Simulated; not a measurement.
ScAl₃ (Cu3Au type, Pm-3m), r²SCAN in a plane-wave PAW code, all energies at zero smearing, with the estimated change up to a 700 eV cutoff added, with one set of potentials and settings (totals compare only within such a set). Cell of 4 atoms (1 Sc, 3 Al): -3763.759 eV.

| element | reference phase | E (eV/atom) |
|---|---|---|
| Sc | P6_3/mmc, 2 atoms in the cell | -2140.5631 |
| Al | Fm-3m, 1 atoms in the cell | -540.4106 |

Formation energy per atom, worked out: (-3763.759 − 1×(-2140.5631) − 3×(-540.4106))/4 = -0.491 eV/atom (-47 kJ per mol of atoms), at 0 K, without zero-point energy or fitted corrections.

Measured, for comparison: ΔH_f (eV/atom) -0.45 [room temperature; 298 K; as given in Amanda Wang, Ryan Kingsbury, Matthew McDermott et al., Scientific Reports (2021), doi:10.1038/s41598-021-94550-5] against -0.49. The calculation is for a static lattice.

The r²SCAN relaxation kept the symmetry of its start. No spin polarisation was allowed. The references are the lowest solids computed at this level, not always the standard phases.

Potentials: the earlier of the program's two PAW sets. The files were generated under PBE; for other functionals the program regenerates the frozen cores, and for LDA and PBEsol the local potential too.
